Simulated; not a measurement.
# Property card for CsPbCl3

CsPbCl$_{3}$:
```
CELL_PARAMETERS angstrom
      4.00995     2.31515     3.27498
     -4.00995     2.31515     3.27498
      0.00000    -4.63029     3.27498
ATOMIC_POSITIONS crystal
  Cs 0.50000 0.50000 0.50000
  Pb 0.00000 0.00000 0.00000
  Cl 0.50000 0.99994 0.00006
  Cl 0.00006 0.50000 0.99994
  Cl 0.99994 0.00006 0.50000
```

Space group Pm-3m (No. 221), cubic perovskite; conventional cell a = b = c = 5.6714 Å, α = β = γ = 90.00°.

Method: the unnamed program at the r²SCAN level (PAW). Structure relaxed to zero pressure with the same functional. Other levels are named where they apply.

**Cell and energy**

```json
{
 "volume_per_atom": "36.48 Å³",
 "density": "4.06 g/cm³",
 "Formation energy from the elements (no fitted shifts)": "-1.70 eV/atom"
}
```

**Electronic structure**

```json
{
 "band_gap": "2.45 eV (direct)",
 "valence_band_maximum": "at T",
 "conduction_band_minimum": "at T",
 "Electron effective mass with spin–orbit coupling": "0.19 mₑ (isotropic)",
 "hole_effective_mass": "0.21 mₑ (isotropic)",
 "Hole effective mass with spin–orbit coupling": "0.18 mₑ (isotropic)",
 "HSE06 gap on the r²SCAN cell": "2.75 eV",
 "Gap with spin–orbit coupling": "1.17 eV"
}
```

**Mechanics**

```json
{
 "Bulk modulus (Birch–Murnaghan fit)": "24.8 GPa",
 "Pressure derivative B′": "4.7",
 "mechanical_stability": "stable (all eigenvalues of C positive)",
 "hill_bulk_and_shear_moduli": "24.8 and 10.5 GPa",
 "Young's modulus": "27.6 GPa",
 "Poisson's ratio": "0.31",
 "debye_temperature_from_the_elastic_constants": "161 K"
}
```

**Charges**

```json
{
  "bader_charges": "Cs +0.91, Pb +1.32, Cl -0.74 e"
}
```

Measured values beside these (the calculation is for a static lattice, so differences also hold thermal and zero-point effects unless the basis says static lattice):

```tsv
quantity	measured	r²SCAN	basis and source
a (Å)	5.605	5.671	high temperature; as given in Roberto L. Moreira, Anderson Dias, Journal of Physics and Chemistry of Solids (2007), arXiv:cond-mat/0703451
```

This is a known high-temperature phase of the composition, computed here at zero pressure and temperature. The r²SCAN relaxation kept the symmetry of its start; its stability against distortions is not shown here. Point labels and valley counts follow the cell and symmetry of the run, lower than the named group. The references are the lowest solids computed at this level, not always the standard phases (solids in place of the gases). Scalar-relativistic: spin–orbit coupling is off unless named, which matters more the heavier the elements.

Potentials: the later of the program's two PAW sets.
